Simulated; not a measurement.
# Si2 (triplet): correlated methods under varied settings at distance Si1–Si2 = 4.201 Å, part 2 of 2

Gaussian basis; the settings change from run to run. Earlier steps stand in the parts before.

## Step 6: NEVPT4(SD)(4,6)/cc-pVDZ

in.yaml reads:

```yaml
crystal:
  periodic: [false, false, false]
  atoms:
    - {symbol: Si, position_ang: [0.000000, 0.000000, 0.000000]}
    - {symbol: Si, position_ang: [0.000000, 0.000000, 4.201000]}
basis:
  gaussian: {orbitals: cc-pVDZ}
magnetization: {spin_polarized: false, initial_magnetization: 2}
hamiltonian: {pseudopotentials: {relativity: scalar}}
correlation: {method: fic_nevpt4_sd, electrons: outside_noble_gas, active_space: {window: {electrons: 4, orbitals: 6}, states: [{multiplicity: 3, weights: [1, 0.5, 0.5, 1]}]}}
```

On the command line:

```
$ dft run in.yaml --threads 1 --pin off --events-out ev --progress --plain --max-ram 2393MiB
```

What it wrote:

```text
Functional definition: HF
  name "HF"
  cite "Fock, Z. Phys. 61, 126 (1930) doi:10.1007/BF01340294"
  parent pbe
  exchange = exact_x
  correlation = 0
643 factors; integrals over basis functions are off by at most 1.7e-7 eV
mean field evaluation 1: about -15745.2289 eV, gradient 3.1e0 eV
mean field evaluation 2: about -15745.2498 eV, gradient 3.1e0 eV
mean field evaluation 4: about -15745.3665 eV, gradient 3.3e-1 eV
mean field evaluation 8: about -15745.3683 eV, gradient 3.3e-2 eV
mean field evaluation 16: about -15745.3683 eV, gradient 1.1e-4 eV
mean field evaluation 32: about -15745.3683 eV, gradient 8.2e-4 eV
mean field evaluation 64: about -15746.0654 eV, gradient 4.7e-3 eV
mean field evaluation 96: about -15747.3932 eV, gradient 3.4e-2 eV
mean field evaluation 128: about -15747.9757 eV, gradient 2.4e-3 eV
mean field evaluation 160: about -15747.3959 eV, gradient 3.6e-2 eV
mean field evaluation 192: about -15745.7292 eV, gradient 2.3e0 eV
mean field evaluation 224: about -15747.9755 eV, gradient 6.8e-2 eV
mean field evaluation 256: about -15747.8507 eV, gradient 4.8e-2 eV
mean field evaluation 288: about -15747.8444 eV, gradient 5.7e-2 eV
mean field evaluation 320: about -15745.4658 eV, gradient 3.4e0 eV
mean field evaluation 352: about -15745.8007 eV, gradient 1.9e-1 eV
mean field evaluation 384: about -15746.1616 eV, gradient 2.6e-3 eV
mean field evaluation 416: about -15747.8456 eV, gradient 3.4e-4 eV
mean field evaluation 448: about -15745.3410 eV, gradient 3.2e-1 eV
mean field -15747.97569704 eV, -578.7274325050 hartree, gradient 2.2e-7 eV, S^2 2.000000; 24 other end points of the search recorded, 0 dependent functions left out
reference -15747.37353865 eV, -578.7053035922 hartree; 15, 13 occupied and 21, 23 virtual orbitals, 643 factors
state -15749.45340101 eV, -578.7817371243 hartree
state -15749.45266035 eV, -578.7817099056 hartree
state -15749.42140713 eV, -578.7805613708 hartree
state -15749.40337453 eV, -578.7798986850 hartree
state -15749.45340101 eV, -578.7817371243 hartree; corrected -15753.19696537 eV, -578.9193105771 hartree
state -15749.45266035 eV, -578.7817099056 hartree; corrected -15753.19666400 eV, -578.9192995016 hartree
state -15749.42140713 eV, -578.7805613708 hartree; corrected -15753.17494177 eV, -578.9185012245 hartree
state -15749.40337453 eV, -578.7798986850 hartree; corrected -15753.15406247 eV, -578.9177339246 hartree
Total energy: -15753.17894358 eV, -578.9186482882 hartree
Relativity: scalar
```

Wall time 6 s (1 thread of Arm Neoverse V1, shared host).

From the report: 28 determinants; active occupations (of the averaged states) 0.87, 0.78, 0.67, 0.65, 0.55, 0.48.

## Step 7: MP2 on ROHF/cc-pVDZ

in.yaml reads:

```yaml
crystal:
  periodic: [false, false, false]
  atoms:
    - {symbol: Si, position_ang: [0.000000, 0.000000, 0.000000]}
    - {symbol: Si, position_ang: [0.000000, 0.000000, 4.201000]}
basis:
  gaussian: {orbitals: cc-pVDZ}
magnetization: {spin_polarized: false, initial_magnetization: 2}
correlation: {method: mp2, electrons: valence}
scf: {lower_state_search: off}
output: {forces: true}
```

Same command.

What it wrote:

```text
Functional definition: HF
  name "HF"
  cite "Fock, Z. Phys. 61, 126 (1930) doi:10.1007/BF01340294"
  parent pbe
  exchange = exact_x
  correlation = 0
these checks for a lower state are left out or cut short: starts, cluster_reference, orbital_swaps, neighbouring_geometries, increment
372 factors; integrals over basis functions are off by at most 2.1e-4 eV
mean field evaluation 1: about -15715.6758 eV, gradient 3.1e0 eV
mean field evaluation 2: about -15715.6973 eV, gradient 3.1e0 eV
mean field evaluation 4: about -15715.8142 eV, gradient 3.3e-1 eV
mean field evaluation 8: about -15715.8160 eV, gradient 3.4e-2 eV
mean field evaluation 16: about -15715.8160 eV, gradient 1.3e-4 eV
mean field -15717.84336201 eV, -577.6200896169 hartree, gradient 5.3e-6 eV, S^2 2.000000; 0 other end points of the search recorded, 0 dependent functions left out
10 core orbitals not correlated: weight in the atoms' cores, before any rotation towards them, 1.000 or more for the frozen orbitals, at most 0.000 for the correlated occupied ones
reference -15717.84336201 eV, -577.6200896169 hartree; 5, 3 occupied and 21, 23 virtual orbitals, 372 factors
second order -3.48424260 eV of doubles, -0.12258356 eV of singles
the calculation of the forces begins
Total energy: -15721.45018817 eV, -577.7526380337 hartree
Atom 0 at     0.000000     0.000000     0.000000 Å, force    -0.000000     0.000000     0.930816 eV/Å
Atom 1 at     0.000000     0.000000     4.201000 Å, force     0.000000    -0.000000    -0.930816 eV/Å
Dipole moment:    -0.000000    -0.000000     0.000000 e Å
Checks for a lower state left out: starts, cluster_reference, orbital_swaps, neighbouring_geometries, increment
```

It took 0.45 s on 1 thread of Arm Neoverse V1, shared host.

## Step 8: BCCD(T) on UHF/cc-pVDZ

in.yaml reads:

```yaml
crystal:
  periodic: [false, false, false]
  atoms:
    - {symbol: Si, position_ang: [0.000000, 0.000000, 0.000000]}
    - {symbol: Si, position_ang: [0.000000, 0.000000, 4.201000]}
basis:
  gaussian: {orbitals: cc-pVDZ}
magnetization: {spin_polarized: true, initial_magnetization: 2}
correlation: {method: bccd_t, electrons: outside_noble_gas}
accuracy: high
scf: {lower_state_search: off}
```

Launched as before.

What it wrote:

```text
Functional definition: HF
  name "HF"
  cite "Fock, Z. Phys. 61, 126 (1930) doi:10.1007/BF01340294"
  parent pbe
  exchange = exact_x
  correlation = 0
these checks for a lower state are left out or cut short: stability, starts, cluster_reference, orbital_swaps, neighbouring_geometries, increment
658 factors; integrals over basis functions are off by at most 3.3e-9 eV
mean field evaluation 1: about -15715.6563 eV, gradient 3.1e0 eV
mean field evaluation 2: about -15715.6768 eV, gradient 3.1e0 eV
mean field evaluation 4: about -15715.8619 eV, gradient 2.4e-1 eV
mean field evaluation 8: about -15715.8648 eV, gradient 9.8e-2 eV
mean field evaluation 16: about -15715.8652 eV, gradient 7.5e-4 eV
mean field evaluation 32: about -15719.7269 eV, gradient 2.1e-1 eV
mean field -15719.75491443 eV, -577.6903378727 hartree, gradient 1.4e-8 eV, S^2 3.040238; 0 other end points of the search recorded, 0 dependent functions left out
10 core orbitals not correlated: weight in the atoms' cores, before any rotation towards them, 1.000 or more for the frozen orbitals, at most 0.000 for the correlated occupied ones
reference -15719.75491443 eV, -577.6903378727 hartree; 5, 3 occupied and 21, 23 virtual orbitals, 658 factors
second order -2.33075963 eV of doubles, -0.00000000 eV of singles
cycle   1  -3.03476542 eV  change   -7.0e-1 eV  update   8.4e-2
cycle   2  -3.38836988 eV  change   -3.5e-1 eV  update   3.9e-2
cycle   3  -3.41513837 eV  change   -2.7e-2 eV  update   1.9e-2
cycle   4  -3.44079973 eV  change   -2.6e-2 eV  update   1.5e-2
cycle   5  -3.48059121 eV  change   -4.0e-2 eV  update   1.3e-2
cycle   6  -3.49057892 eV  change   -1.0e-2 eV  update   6.1e-3
cycle   7  -3.49634994 eV  change   -5.8e-3 eV  update   2.7e-3
cycle   8  -3.50186271 eV  change   -5.5e-3 eV  update   1.9e-3
cycle   9  -3.49977079 eV  change    2.1e-3 eV  update   1.1e-3
cycle  10  -3.50171661 eV  change   -1.9e-3 eV  update   5.3e-4
cycle  11  -3.50176219 eV  change   -4.6e-5 eV  update   3.3e-4
cycle  12  -3.50192395 eV  change   -1.6e-4 eV  update   2.1e-4
cycle  13  -3.50177335 eV  change    1.5e-4 eV  update   1.2e-4
cycle  14  -3.50180493 eV  change   -3.2e-5 eV  update   6.3e-5
cycle  15  -3.50185535 eV  change   -5.0e-5 eV  update   4.4e-5
cycle  16  -3.50183855 eV  change    1.7e-5 eV  update   3.3e-5
cycle  17  -3.50182963 eV  change    8.9e-6 eV  update   2.3e-5
cycle  18  -3.50182606 eV  change    3.6e-6 eV  update   1.7e-5
cycle  19  -3.50182431 eV  change    1.8e-6 eV  update   9.6e-6
cycle  20  -3.50182334 eV  change    9.6e-7 eV  update   5.7e-6
cycle  21  -3.50182140 eV  change    1.9e-6 eV  update   3.4e-6
cycle  22  -3.50182167 eV  change   -2.7e-7 eV  update   2.3e-6
cycle  23  -3.50182298 eV  change   -1.3e-6 eV  update   1.4e-6
cycle  24  -3.50182390 eV  change   -9.2e-7 eV  update   7.9e-7
cycle  25  -3.50182481 eV  change   -9.1e-7 eV  update   5.1e-7
cycle  26  -3.50182480 eV  change    6.2e-9 eV  update   3.3e-7
cycle  27  -3.50182451 eV  change    2.9e-7 eV  update   2.2e-7
cycle  28  -3.50182448 eV  change    3.0e-8 eV  update   1.3e-7
cycle  29  -3.50182448 eV  change    4.1e-9 eV  update   9.8e-8
cycle  30  -3.50182444 eV  change    3.7e-8 eV  update   8.3e-8
cycle  31  -3.50182448 eV  change   -3.8e-8 eV  update   6.3e-8
cycle  32  -3.50182448 eV  change    3.1e-9 eV  update   5.1e-8
cycle  33  -3.50182446 eV  change    2.2e-8 eV  update   5.1e-8
cycle  34  -3.50182425 eV  change    2.1e-7 eV  update   1.8e-7
cycle  35  -3.50182407 eV  change    1.8e-7 eV  update   1.2e-7
cycle  36  -3.50182392 eV  change    1.5e-7 eV  update   9.5e-8
cycle  37  -3.50182389 eV  change    3.5e-8 eV  update   7.9e-8
cycle  38  -3.50182382 eV  change    6.4e-8 eV  update   7.4e-8
cycle  39  -3.50182374 eV  change    8.5e-8 eV  update   5.9e-8
cycle  40  -3.50182367 eV  change    7.1e-8 eV  update   3.9e-8
cycle  41  -3.50182361 eV  change    6.0e-8 eV  update   2.5e-8
cycle  42  -3.50182360 eV  change    7.4e-9 eV  update   1.2e-8
cycle  43  -3.50182360 eV  change    2.1e-9 eV  update   7.5e-9
cycle  44  -3.50182360 eV  change    1.1e-9 eV  update   5.3e-9
cycle  45  -3.50182360 eV  change   6.2e-10 eV  update   3.5e-9
cycle  46  -3.50182360 eV  change   6.1e-10 eV  update   2.2e-9
cycle  47  -3.50182359 eV  change   8.4e-10 eV  update   1.4e-9
cycle  48  -3.50182359 eV  change   7.0e-10 eV  update  8.6e-10
cycle  49  -3.50182359 eV  change   3.7e-10 eV  update  5.4e-10
perturbative correction -0.14302872 eV, -0.0052562087 hartree
Total energy: -15723.39976675 eV, -577.8242837248 hartree
Checks for a lower state left out: stability, starts, cluster_reference, orbital_swaps, neighbouring_geometries, increment
```

Run time: 1.9 s. Hardware: 1 thread of Arm Neoverse V1, shared host.

From the report: ⟨S²⟩ of the determinant 3.040 (pure triplet: 2.00); correlation -3.6449 eV; largest double amplitude 0.22. The determinant is far from a pure spin state, so its energy mixes those of several spin states (harmless only where they are near-degenerate, as at dissociation).

## Step 9: HF/6-31G

in.yaml reads:

```yaml
crystal:
  periodic: [false, false, false]
  atoms:
    - {symbol: Si, position_ang: [0.000000, 0.000000, 0.000000]}
    - {symbol: Si, position_ang: [0.000000, 0.000000, 4.201000]}
basis:
  gaussian: {orbitals: 6-31G}
magnetization: {spin_polarized: false, initial_magnetization: 2}
hamiltonian: {xc: hf}
output: {forces: true, orbitals: {seedname: orbitals}}
```

Same command.

What it wrote:

```text
Functional definition: HF
  name "HF"
  cite "Fock, Z. Phys. 61, 126 (1930) doi:10.1007/BF01340294"
  parent pbe
  exchange = exact_x
  correlation = 0
280 factors; integrals over basis functions are off by at most 2.1e-4 eV
mean field evaluation 1: about -15714.7227 eV, gradient 2.8e0 eV
mean field evaluation 2: about -15714.7230 eV, gradient 2.8e0 eV
mean field evaluation 4: about -15714.8203 eV, gradient 2.3e-1 eV
mean field evaluation 8: about -15714.8210 eV, gradient 7.1e-3 eV
mean field evaluation 16: about -15716.0129 eV, gradient 3.6e0 eV
mean field evaluation 32: about -15706.5431 eV, gradient 1.1e1 eV
mean field evaluation 64: about -15717.4293 eV, gradient 1.7e-6 eV
mean field evaluation 96: about -15715.1732 eV, gradient 2.2e0 eV
mean field evaluation 128: about -15717.2526 eV, gradient 4.4e-1 eV
mean field evaluation 160: about -15717.1363 eV, gradient 1.9e0 eV
mean field evaluation 192: about -15715.4723 eV, gradient 3.0e-1 eV
mean field evaluation 224: about -15714.8210 eV, gradient 1.3e-4 eV
mean field -15717.42928596 eV, -577.6048726027 hartree, gradient 1.1e-6 eV, S^2 2.000000; 10 other end points of the search recorded, 0 dependent functions left out
the calculation of the forces begins
reference -15717.42928596 eV, -577.6048726027 hartree; 15, 13 occupied and 11, 13 virtual orbitals, 280 factors
Total energy: -15717.42928596 eV, -577.6048726027 hartree
Atom 0 at     0.000000     0.000000     0.000000 Å, force     0.000000    -0.000000     0.240631 eV/Å
Atom 1 at     0.000000     0.000000     4.201000 Å, force    -0.000000     0.000000    -0.240631 eV/Å
Dipole moment:     0.000000     0.000000     0.251313 e Å
```

It took 0.72 s on 1 thread of Arm Neoverse V1, shared host.

## Step 10: CCSD(T)/def2-SVP

in.yaml reads:

```yaml
crystal:
  periodic: [false, false, false]
  atoms:
    - {symbol: Si, position_ang: [0.000000, 0.000000, 0.000000]}
    - {symbol: Si, position_ang: [0.000000, 0.000000, 4.201000]}
basis:
  gaussian: {orbitals: def2-SVP}
magnetization: {spin_polarized: false, initial_magnetization: 2}
hamiltonian: {xc: {name: PBE}}
correlation: {method: ccsd_t, electrons: all}
scf: {lower_state_search: full}
output: {forces: true}
```

Same command.

What it wrote:

```text
Functional definition: PBE
  name "PBE"
  cite "Perdew, Burke & Ernzerhof, Phys. Rev. Lett. 77, 3865 (1996) doi:10.1103/PhysRevLett.77.3865"
  parent pbe
  parameter kappa = 0.804
  parameter beta = 0.06672455060314922
  exchange = pbe_x(kappa = kappa, mu = beta*pi^2/3)
  correlation = pbe_c(beta = beta)
336 factors; integrals over basis functions are off by at most 1.4e-4 eV
mean field evaluation 1: about -15734.8697 eV, gradient 2.1e0 eV
mean field evaluation 2: about -15734.8697 eV, gradient 2.1e0 eV
mean field evaluation 4: about -15734.8986 eV, gradient 2.4e-1 eV
mean field evaluation 8: about -15734.8990 eV, gradient 1.0e-2 eV
mean field evaluation 16: about -15734.8990 eV, gradient 1.2e-6 eV
mean field evaluation 32: about -15734.6964 eV, gradient 1.3e-6 eV
mean field evaluation 64: about -15734.7076 eV, gradient 1.0e-1 eV
mean field evaluation 96: about -15734.5095 eV, gradient 1.3e-1 eV
mean field evaluation 128: about -15733.2288 eV, gradient 2.7e0 eV
mean field evaluation 160: about -15734.8833 eV, gradient 1.2e-1 eV
mean field evaluation 192: about -15733.0211 eV, gradient 7.8e0 eV
mean field evaluation 224: about -15728.3489 eV, gradient 1.2e1 eV
mean field evaluation 256: about -15734.6221 eV, gradient 7.1e-1 eV
mean field evaluation 288: about -15734.8268 eV, gradient 1.1e0 eV
mean field -15734.89898448 eV, -578.2468721819 hartree, gradient 8.4e-9 eV, S^2 2.000000; 21 other end points of the search recorded, 0 dependent functions left out
mean field evaluation 320: about -15714.4061 eV, gradient 1.1e-2 eV
mean field evaluation 352: about -15714.4643 eV, gradient 8.7e-2 eV
unrestricted determinant -15714.46342316 eV, -577.4958791554 hartree, S^2 3.0329
reference -15709.99447080 eV, -577.3316481851 hartree; 15, 13 occupied and 21, 23 virtual orbitals, 336 factors
second order -8.15345686 eV of doubles, -0.43904578 eV of singles
cycle   1  -6.12804847 eV  change    -1.0e0 eV  update   1.1e-1
cycle   2  -6.48093651 eV  change   -3.5e-1 eV  update   5.2e-2
cycle   3  -6.74872800 eV  change   -2.7e-1 eV  update   3.1e-2
cycle   4  -6.78443649 eV  change   -3.6e-2 eV  update   1.8e-2
cycle   5  -6.85224348 eV  change   -6.8e-2 eV  update   1.3e-2
cycle   6  -6.85707218 eV  change   -4.8e-3 eV  update   8.4e-3
cycle   7  -6.88942315 eV  change   -3.2e-2 eV  update   6.3e-3
cycle   8  -6.92956553 eV  change   -4.0e-2 eV  update   4.2e-3
cycle   9  -6.91620854 eV  change    1.3e-2 eV  update   2.1e-3
cycle  10  -6.92864208 eV  change   -1.2e-2 eV  update   1.5e-3
cycle  11  -6.93181007 eV  change   -3.2e-3 eV  update   1.1e-3
cycle  12  -6.93211212 eV  change   -3.0e-4 eV  update   6.8e-4
cycle  13  -6.93273686 eV  change   -6.2e-4 eV  update   3.5e-4
cycle  14  -6.93299284 eV  change   -2.6e-4 eV  update   1.5e-4
cycle  15  -6.93296981 eV  change    2.3e-5 eV  update   9.0e-5
cycle  16  -6.93300373 eV  change   -3.4e-5 eV  update   4.2e-5
cycle  17  -6.93301130 eV  change   -7.6e-6 eV  update   1.6e-5
cycle  18  -6.93299582 eV  change    1.5e-5 eV  update   8.3e-6
cycle  19  -6.93299261 eV  change    3.2e-6 eV  update   3.0e-6
cycle  20  -6.93298957 eV  change    3.0e-6 eV  update   1.6e-6
cycle  21  -6.93299010 eV  change   -5.3e-7 eV  update   4.9e-7
cycle  22  -6.93299041 eV  change   -3.1e-7 eV  update   2.5e-7
cycle  23  -6.93299029 eV  change    1.2e-7 eV  update   1.2e-7
cycle  24  -6.93299039 eV  change   -9.5e-8 eV  update   8.5e-8
cycle  25  -6.93299035 eV  change    3.1e-8 eV  update   4.7e-8
cycle  26  -6.93298876 eV  change    1.6e-6 eV  update   3.8e-7
cycle  27  -6.93298800 eV  change    7.6e-7 eV  update   2.6e-7
cycle  28  -6.93298651 eV  change    1.5e-6 eV  update   1.8e-7
cycle  29  -6.93298570 eV  change    8.1e-7 eV  update   8.1e-8
cycle  30  -6.93298552 eV  change    1.8e-7 eV  update   4.3e-8
cycle  31  -6.93298552 eV  change  -8.7e-10 eV  update   2.1e-8
cycle  32  -6.93298553 eV  change   -7.4e-9 eV  update   8.2e-9
cycle  33  -6.93298552 eV  change    9.9e-9 eV  update   4.3e-9
perturbative correction -0.87035375 eV, -0.0319849102 hartree
WARN: the results are in doubt because among natural orbitals full CI differs from the method by -0.604 eV
the calculation of the forces begins
Total energy: -15717.79781006 eV, -577.6184156138 hartree
Atom 0 at     0.000000     0.000000     0.000000 Å, force     0.000000    -0.000000     0.626632 eV/Å
Atom 1 at     0.000000     0.000000     4.201000 Å, force    -0.000000     0.000000    -0.626632 eV/Å
Dipole moment:    -0.000000     0.000000     0.000000 e Å
In doubt: among natural orbitals full CI differs from the method by -0.604 eV
```

It took 29 s on 1 thread of Arm Neoverse V1, shared host.

From the report: correlation -7.8033 eV; T1 0.008; largest double amplitude 0.36. The orbitals are Kohn-Sham ones, so correlation energy and T1 don't compare with those on Hartree-Fock orbitals. Mind the lines of doubt at the end of the log.

## Step 11: All runs side by side

 † marks a result that the program doubts.

```tsv
level	correlated	functions	energy (eV)	time
HF/STO-3G		18	-15533.6952	0.39 s
CCSD on ROHF/cc-pVDZ †	outside noble gas	36	-15723.2624	14 s
CASSCF(6,5)/6-31++G**		46	-15718.9402	9.5 s
CASCI(4,5)/cc-pVDZ		36	-15719.5898	2.1 s
NEVPT4(SD)(4,6)/cc-pVDZ (mean of several states, relativity set)	outside noble gas	36	-15753.1789	6 s
MP2 on ROHF/cc-pVDZ	valence	36	-15721.4502	0.45 s
BCCD(T) on UHF/cc-pVDZ	outside noble gas	36	-15723.3998	1.9 s
HF/6-31G		26	-15717.4293	0.72 s
CCSD(T)/def2-SVP (on PBE orbitals) †	all	36	-15717.7978	29 s
```

## Step 12: Results

This closing draws on all 2 parts.

```
quantity                                       value
    runs                                           9
quickest                           HF/STO-3G, 0.39 s
 slowest  CCSD(T)/def2-SVP (on PBE orbitals) †, 29 s
```

**Reading.** Total energies in different bases, with other cores or another treatment of relativity can't be set against each other. CCSD(T)/def2-SVP (on PBE orbitals) † took 74 times as long as HF/STO-3G; the jobs differ in more than the method.
